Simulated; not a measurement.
Input:

InAgTe$_{2}$:
Space group I-42d (No. 122); a = b = 6.3530 Å, c = 12.6380 Å, α = β = γ = 90.00°

```tsv
atom	site	symmetry	x	y	z
In	4b	-4..	0.0000	0.0000	0.5000
Te	8d	.2.	0.2398	0.2500	0.1250
Ag	4a	-4..	0.0000	0.0000	0.0000
```
(The calculation used a cell of 8 atoms; values per cell refer to that cell.)

This is the LDA-relaxed structure.

Q: All from LDA (plane waves, PAW), unless another level is named. Estimate the electronic character.

A: no gap, with almost no states at the Fermi level (zero-gap or semimetallic).

Q: Predict the formation energy from the elements (no fitted shifts).

A: -0.21 eV/atom.

The cell was relaxed with LDA under the symmetry of its start; of distortions, only those at the zone centre were tested. No spin polarisation was allowed. The measured gap is 1.04 eV (direct or pseudo-direct at Γ; temperature not stated; as given in Arghya Ghosh, Subrata Jana, Dimple Rani et al., Physical review. B. (2024), arXiv:2401.16805), which this level misses. The references are the lowest solids computed at this level, not always the standard phases. Scalar-relativistic: spin–orbit coupling is off unless named, which matters more the heavier the elements.

Potentials: the later of the program's two PAW sets.
